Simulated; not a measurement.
SnSe2 (CdI2 type, P-3m1), r²SCAN+D4 (plane waves, PAW), all energies at zero smearing, with the estimated change up to a 700 eV cutoff added, with one set of potentials and settings (totals compare only within such a set). Cell of 3 atoms (1 Sn, 2 Se): -16996.567 eV.

| element | reference phase | E (eV/atom) |
|---|---|---|
| Sn | Fd-3m, 2 atoms in the cell | -6038.7502 |
| Se | P3_121, 3 atoms in the cell | -5478.2513 |

Formation energy per atom, worked out: (-16996.567 − 1×(-6038.7502) − 2×(-5478.2513))/3 = -0.438 eV/atom (-42 kJ per mol of atoms), at 0 K, without zero-point energy or fitted corrections.

Measured, for comparison: ΔH_f (eV/atom) -0.43 [room temperature; 298 K; as given in Yubo Zhang, Daniil A. Kitchaev, Julia Yang et al., npj Computational Materials (2018), doi:10.1038/s41524-018-0065-z] against -0.44. The calculation is for a static lattice.

The r²SCAN+D4 relaxation kept the symmetry of its start; of distortions, only those at the zone centre were tested. The references are the lowest solids computed at this level, not always the standard phases. Scalar-relativistic: spin–orbit coupling is off unless named, which matters more the heavier the elements.

Potentials: the later of the program's two PAW sets.
